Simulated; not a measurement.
## Hexagonal BN, bulk modulus

Reference value: 27.4 ± 0.9 GPa (measured, room temperature, no zero-point or thermal correction; as tabulated in Muhammad et al. (2024), arXiv:2307.07533).

Q: Put these levels in order of the bulk modulus that they give for hexagonal BN, smallest first: PBE, PBE-D4, PBEsol, r²SCAN+rVV10.

A: PBE (1.52 GPa), PBEsol (9.28 GPa), PBE-D4 (30.8 GPa), r²SCAN+rVV10 (34.9 GPa)

Unless a cell is named, each level is at its own relaxed cell (PBE 11.65, PBEsol 9.57, PBE-D4 8.92, r²SCAN+rVV10 8.84 Å³/atom).

Differences against the reference: PBE -94 %, PBEsol -66 %, PBE-D4 +12.4 %, r²SCAN+rVV10 +27 %.

The reference isn't brought to a static lattice, while the calculations are for one, so the differences are not the levels' errors alone. A static lattice is as a rule stiffer than a warm one, by over a tenth in soft solids.  PBE, PBEsol: for a layered or molecular solid the relaxed cell lies over 5 % above the published volume, where the minimum can be shallow. PBE, PBEsol: the cell comes from a level without a dispersion term, which matters for the spacing of layers, chains or molecules. Each level is taken at its own relaxed cell. Cutoffs differ between the levels. The program's density-functional and Hartree–Fock values are scalar-relativistic unless marked +SOC, with PAW data made under PBE.

Differences are worked out from the printed values.
